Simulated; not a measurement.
# SiN (doublet): one geometry, many settings at distance Si1–N2 = 2.174 Å

Aim: run SiN (doublet) at one geometry under a spread of methods and options, and see what each costs and gives.

Method: the settings change from run to run; program: unnamed code, Gaussian basis.

24 further runs of the same task are left out: 6 for a known fault of the program, 14 that didn't finish, 4 set aside as unsound or not needed.

## (1) The geometry

The geometry derives from a PBE0/def2-TZVP stationary point (not a proven minimum). One bond is set to the value named and the two fragments are kept rigid.

2 atoms, charge 0, spin multiplicity 2.

Atoms are counted from 1 here; the program's logs count them from 0.

No contacts short enough for the rule that draws bonds.

## (2) HF/cc-pVDZ

File in.yaml:

```yaml
crystal:
  periodic: [false, false, false]
  atoms:
    - {symbol: Si, position_ang: [0.000000, 0.000000, 0.000000]}
    - {symbol: N, position_ang: [0.000000, 0.000000, 2.174000]}
basis:
  gaussian: {orbitals: cc-pVDZ}
magnetization: {spin_polarized: false, initial_magnetization: 1}
hamiltonian: {xc: hf}
output: {orbitals: {seedname: orbitals}}
```

Run with:

```
$ dft run in.yaml --threads 1 --pin off --events-out ev --progress --plain --max-ram 2393MiB
```

What it wrote:

```text
Functional definition: HF
  name "HF"
  cite "Fock, Z. Phys. 61, 126 (1930) doi:10.1007/BF01340294"
  parent pbe
  exchange = exact_x
  correlation = 0
321 factors; integrals over basis functions are off by at most 7.7e-4 eV
mean field evaluation 1: about -9332.9342 eV, gradient 3.4e1 eV
mean field evaluation 2: about -9332.9454 eV, gradient 3.4e1 eV
mean field evaluation 4: about -9337.1685 eV, gradient 2.9e0 eV
mean field evaluation 8: about -9337.5232 eV, gradient 3.1e0 eV
mean field evaluation 16: about -9337.6723 eV, gradient 1.2e-1 eV
mean field evaluation 32: about -9337.1094 eV, gradient 3.2e0 eV
mean field evaluation 64: about -9336.1188 eV, gradient 1.9e0 eV
mean field evaluation 96: about -9329.4917 eV, gradient 2.3e1 eV
mean field evaluation 128: about -9337.2230 eV, gradient 1.0e-1 eV
mean field evaluation 160: about -9332.4415 eV, gradient 1.3e1 eV
mean field evaluation 192: about -9336.8002 eV, gradient 8.6e-1 eV
mean field evaluation 224: about -9312.9518 eV, gradient 3.6e1 eV
mean field -9337.67239354 eV, -343.1531311609 hartree, gradient 3.1e-5 eV, S^2 0.750000; 4 other end points of the search recorded, 0 dependent functions left out
reference -9337.67239354 eV, -343.1531311609 hartree; 11, 10 occupied and 21, 22 virtual orbitals, 321 factors
Total energy: -9337.67239354 eV, -343.1531311609 hartree
```

It took 0.48 s on 1 thread of Arm Neoverse V1, shared host.

## (3) CCSD on ROHF/6-31G

File in.yaml:

```yaml
crystal:
  periodic: [false, false, false]
  atoms:
    - {symbol: Si, position_ang: [0.000000, 0.000000, 0.000000]}
    - {symbol: N, position_ang: [0.000000, 0.000000, 2.174000]}
basis:
  gaussian: {orbitals: 6-31G}
magnetization: {spin_polarized: false, initial_magnetization: 1}
correlation: {method: ccsd, electrons: outside_noble_gas}
accuracy: high
```

The command is unchanged.

What it wrote, shortened:

```text
Functional definition: HF
  name "HF"
  cite "Fock, Z. Phys. 61, 126 (1930) doi:10.1007/BF01340294"
  parent pbe
[...]
459 factors; integrals over basis functions are off by at most 3.5e-9 eV
[...]
mean field -9336.54582841 eV, -343.1117306560 hartree, gradient 6.4e-8 eV, S^2 0.750000; 21 other end points of the search recorded, 0 dependent functions left out
[...]
determinant -9336.54582841 eV, -343.1117306560 hartree, with singles and doubles -9342.06063163 eV, -343.3143959362 hartree
determinant -9336.44407890 eV, -343.1079914304 hartree, with singles and doubles -9341.51025365 eV, -343.2941699187 hartree
determinant -9336.07371445 eV, -343.0943807879 hartree, with singles and doubles -9341.31497530 eV, -343.2869935715 hartree
determinant -9335.62679450 eV, -343.0779567826 hartree, with singles and doubles -9339.19526571 eV, -343.2090956808 hartree
[...]
determinant -9335.31556487 eV, -343.0665193047 hartree, with singles and doubles -9341.62653538 eV, -343.2984431933 hartree
determinant -9335.02450706 eV, -343.0558231276 hartree, with singles and doubles -9341.50955099 eV, -343.2941440962 hartree
unrestricted determinant -9339.23020358 eV, -343.2103796241 hartree, S^2 2.5810
6 core orbitals not correlated: weight in the atoms' cores, before any rotation towards them, 1.000 or more for the frozen orbitals, at most 0.000 for the correlated occupied ones
reference -9336.54582841 eV, -343.1117306560 hartree; 5, 4 occupied and 11, 12 virtual orbitals, 459 factors
second order -5.29022385 eV of doubles, -0.02199858 eV of singles
cycle   1  -4.72735152 eV  change   -1.1e-1 eV  update   1.3e-1
[...]
cycle  45  -5.55177211 eV  change  -4.9e-10 eV  update  2.6e-10
WARN: the results are in doubt because among natural orbitals full CI differs from the method by -0.207 eV
Total energy: -9342.09760052 eV, -343.3157545179 hartree
In doubt: among natural orbitals full CI differs from the method by -0.207 eV
```

It took 2.6 s on 1 thread of Arm Neoverse V1, shared host.

From the report: correlation -5.5518 eV; T1 0.080; largest double amplitude 0.30. The program marks this result as in doubt; its last lines say why.

## (4) CASCI(5,6)/def2-SVP

File in.yaml:

```yaml
crystal:
  periodic: [false, false, false]
  atoms:
    - {symbol: Si, position_ang: [0.000000, 0.000000, 0.000000]}
    - {symbol: N, position_ang: [0.000000, 0.000000, 2.174000]}
basis:
  gaussian: {orbitals: def2-SVP}
magnetization: {spin_polarized: false, initial_magnetization: 1}
correlation: {active_space: {window: {electrons: 5, orbitals: 6}, fixed_orbitals: true, states: [{multiplicity: 2, weights: [0.5, 1, 1]}, {multiplicity: 4, weights: [1]}]}}
```

Launched as before.

What it wrote, shortened:

```text
Functional definition: HF
  name "HF"
  cite "Fock, Z. Phys. 61, 126 (1930) doi:10.1007/BF01340294"
  parent pbe
[...]
498 factors; integrals over basis functions are off by at most 2.5e-7 eV
[...]
mean field -9333.53685480 eV, -343.0011529154 hartree, gradient 3.2e-6 eV, S^2 0.750000; 14 other end points of the search recorded, 0 dependent functions left out
reference -9333.53685480 eV, -343.0011529154 hartree; 11, 10 occupied and 21, 22 virtual orbitals, 498 factors
state -9336.15926454 eV, -343.0975246958 hartree
state -9336.05084305 eV, -343.0935402795 hartree
state -9334.84192884 eV, -343.0491135017 hartree
state -9335.29113024 eV, -343.0656213488 hartree
Total energy: -9335.50386697 eV, -343.0734392794 hartree
```

Wall time 0.72 s (1 thread of Arm Neoverse V1, shared host).

From the report: 76 determinants; active occupations (of the averaged states) 1.67, 1.33, 1.28, 0.43, 0.24, 0.04.

## (5) BCCD/cc-pVDZ

File in.yaml:

```yaml
crystal:
  periodic: [false, false, false]
  atoms:
    - {symbol: Si, position_ang: [0.000000, 0.000000, 0.000000]}
    - {symbol: N, position_ang: [0.000000, 0.000000, 2.174000]}
basis:
  gaussian: {orbitals: cc-pVDZ}
magnetization: {spin_polarized: false, initial_magnetization: 1}
hamiltonian: {xc: {name: PBE}}
correlation: {method: bccd, electrons: valence}
output: {forces: true}
```

Same command.

What it wrote, shortened:

```text
Functional definition: PBE
  name "PBE"
  cite "Perdew, Burke & Ernzerhof, Phys. Rev. Lett. 77, 3865 (1996) doi:10.1103/PhysRevLett.77.3865"
  parent pbe
[...]
321 factors; integrals over basis functions are off by at most 7.7e-4 eV
[...]
mean field -9356.15418680 eV, -343.8323245360 hartree, gradient 3.1e-6 eV, S^2 0.750000; 8 other end points of the search recorded, 0 dependent functions left out
unrestricted determinant -9340.23155867 eV, -343.2471787447 hartree, S^2 1.8845
6 core orbitals not correlated: weight in the atoms' cores, before any rotation towards them, 1.000 or more for the frozen orbitals, at most 0.000 for the correlated occupied ones
reference -9336.84648342 eV, -343.1227795238 hartree; 5, 4 occupied and 21, 22 virtual orbitals, 321 factors
second order -8.58607481 eV of doubles, -0.60151836 eV of singles
cycle   1  -7.11815914 eV  change     1.0e0 eV  update   2.2e-1
[...]
cycle  35  -8.57629790 eV  change    4.8e-7 eV  update   2.0e-7
WARN: the results are in doubt because among natural orbitals full CI differs from the method by -0.225 eV
[...]
Total energy: -9345.42278132 eV, -343.4379526585 hartree
Atom 0 at     0.000000     0.000000     0.000000 Å, force    -0.000000     0.000000     3.314078 eV/Å
Atom 1 at     0.000000     0.000000     2.174000 Å, force     0.000000     0.000000    -3.314078 eV/Å
Dipole moment:     0.000000     0.000000    -0.442284 e Å
In doubt: among natural orbitals full CI differs from the method by -0.225 eV
```

It took 5 s on 1 thread of Arm Neoverse V1, shared host.

From the report: correlation -8.5763 eV; largest double amplitude 0.14. The program marks this result as in doubt; its last lines say why.

## (6) CCSD on UHF/cc-pVDZ

File in.yaml:

```yaml
crystal:
  periodic: [false, false, false]
  atoms:
    - {symbol: Si, position_ang: [0.000000, 0.000000, 0.000000]}
    - {symbol: N, position_ang: [0.000000, 0.000000, 2.174000]}
basis:
  gaussian: {orbitals: cc-pVDZ}
magnetization: {spin_polarized: true, initial_magnetization: 1}
hamiltonian: {pseudopotentials: {relativity: scalar}}
correlation: {method: ccsd, electrons: outside_noble_gas}
```

Launched as before.

What it wrote, shortened:

```text
Functional definition: HF
  name "HF"
  cite "Fock, Z. Phys. 61, 126 (1930) doi:10.1007/BF01340294"
  parent pbe
[...]
321 factors; integrals over basis functions are off by at most 7.7e-4 eV
[...]
mean field -9355.76193446 eV, -343.8179095283 hartree, gradient 6.2e-6 eV, S^2 1.887729; 20 other end points of the search recorded, 0 dependent functions left out
determinant -9355.76193446 eV, -343.8179095283 hartree, with singles and doubles -9361.06275464 eV, -344.0127110769 hartree
determinant -9355.69636790 eV, -343.8155000016 hartree, with singles and doubles -9360.49315762 eV, -343.9917787723 hartree
determinant -9354.80822779 eV, -343.7828614547 hartree, with singles and doubles -9360.50825255 eV, -343.9923335008 hartree
determinant -9354.42059711 eV, -343.7686162899 hartree, with singles and doubles -9359.76135826 eV, -343.9648856419 hartree
[...]
determinant -9352.90919935 eV, -343.7130734466 hartree, with singles and doubles -9357.67047272 eV, -343.8880470156 hartree
determinant -9352.32962787 eV, -343.6917745877 hartree, with singles and doubles -9358.18553569 eV, -343.9069752307 hartree
determinant -9353.35318716 eV, -343.7293896976 hartree, with singles and doubles -9360.82528326 eV, -344.0039841647 hartree
6 core orbitals not correlated: weight in the atoms' cores, before any rotation towards them, 1.000 or more for the frozen orbitals, at most 0.000 for the correlated occupied ones
reference -9355.76193446 eV, -343.8179095283 hartree; 5, 4 occupied and 21, 22 virtual orbitals, 321 factors
second order -4.09690989 eV of doubles, -0.00000000 eV of singles
cycle   1  -5.30095598 eV  change   -1.4e-4 eV  update   8.3e-3
[...]
cycle  13  -5.34374848 eV  change    6.8e-6 eV  update   5.7e-6
WARN: the results are in doubt because among natural orbitals full CI differs from the method by -0.085 eV
Total energy: -9361.10568294 eV, -344.0142886628 hartree
Relativity: scalar
In doubt: among natural orbitals full CI differs from the method by -0.085 eV
```

It took 3.8 s on 1 thread of Arm Neoverse V1, shared host.

From the report: ⟨S²⟩ of the determinant 1.888 (pure doublet: 0.75); correlation -5.3437 eV; T1 0.065; largest double amplitude 0.13. The determinant is far from a pure spin state, so its energy mixes those of several spin states (harmless only where they are near-degenerate, as at dissociation). Mind the lines of doubt at the end of the log.

## (7) CCSD on UHF/cc-pVDZ

Changes to in.yaml since step 6:

```diff
@@ -8,3 +8,2 @@
 magnetization: {spin_polarized: true, initial_magnetization: 1}
-hamiltonian: {pseudopotentials: {relativity: scalar}}
-correlation: {method: ccsd, electrons: outside_noble_gas}
+correlation: {method: ccsd, electrons: valence}
```

Same command.

What it wrote, shortened:

```text
Functional definition: HF
  name "HF"
  cite "Fock, Z. Phys. 61, 126 (1930) doi:10.1007/BF01340294"
  parent pbe
[...]
321 factors; integrals over basis functions are off by at most 7.7e-4 eV
[...]
mean field -9340.23155867 eV, -343.2471787447 hartree, gradient 6.3e-6 eV, S^2 1.884508; 20 other end points of the search recorded, 0 dependent functions left out
determinant -9340.23155867 eV, -343.2471787447 hartree, with singles and doubles -9345.53334035 eV, -343.4420156279 hartree
determinant -9340.16552589 eV, -343.2447520849 hartree, with singles and doubles -9344.96358310 eV, -343.4210774350 hartree
determinant -9339.28065935 eV, -343.2122338392 hartree, with singles and doubles -9344.97982513 eV, -343.4216743186 hartree
determinant -9338.89220225 eV, -343.1979583041 hartree, with singles and doubles -9344.23142321 eV, -343.3941710554 hartree
[...]
determinant -9337.37727805 eV, -343.1422858668 hartree, with singles and doubles -9342.13994933 eV, -343.3173108082 hartree
determinant -9336.80167958 eV, -343.1211330132 hartree, with singles and doubles -9342.65668677 eV, -343.3363005586 hartree
determinant -9337.82597692 eV, -343.1587752460 hartree, with singles and doubles -9345.29645366 eV, -343.4333102024 hartree
6 core orbitals not correlated: weight in the atoms' cores, before any rotation towards them, 1.000 or more for the frozen orbitals, at most 0.000 for the correlated occupied ones
reference -9340.23155867 eV, -343.2471787447 hartree; 5, 4 occupied and 21, 22 virtual orbitals, 321 factors
second order -4.09878291 eV of doubles, -0.00000000 eV of singles
cycle   1  -5.30190309 eV  change   -1.2e-4 eV  update   8.3e-3
[...]
cycle  13  -5.34476079 eV  change    6.6e-6 eV  update   5.7e-6
WARN: the results are in doubt because among natural orbitals full CI differs from the method by -0.085 eV
Total energy: -9345.57631946 eV, -343.4435950810 hartree
In doubt: among natural orbitals full CI differs from the method by -0.085 eV
```

Wall time 3.9 s (1 thread of Arm Neoverse V1, shared host).

From the report: ⟨S²⟩ of the determinant 1.885 (pure doublet: 0.75); correlation -5.3448 eV; T1 0.065; largest double amplitude 0.13. The determinant is far from a pure spin state, so its energy mixes those of several spin states (harmless only where they are near-degenerate, as at dissociation). The program marks this result as in doubt; its last lines say why.

## (8) All runs side by side

 † marks a result that the program doubts.

```csv
level,correlated,functions,energy (eV),time
HF/cc-pVDZ,,32,-9337.6724,0.48 s
CCSD on ROHF/6-31G †,outside noble gas,22,-9342.0976,2.6 s
"CASCI(5,6)/def2-SVP (mean of several states)",,32,-9335.5039,0.72 s
BCCD/cc-pVDZ (on PBE orbitals) †,valence,32,-9345.4228,5 s
CCSD on UHF/cc-pVDZ (relativity set) †,outside noble gas,32,-9361.1057,3.8 s
CCSD on UHF/cc-pVDZ †,valence,32,-9345.5763,3.9 s
```

## (9) What came out

| quantity | value |
| --- | --- |
| runs | 6 |
| quickest | HF/cc-pVDZ, 0.48 s |
| slowest | BCCD/cc-pVDZ (on PBE orbitals) †, 5 s |

In words: Total energies in different bases, with other cores or another treatment of relativity can't be set against each other. BCCD/cc-pVDZ (on PBE orbitals) † took 10 times as long as HF/cc-pVDZ; the jobs differ in more than the method.
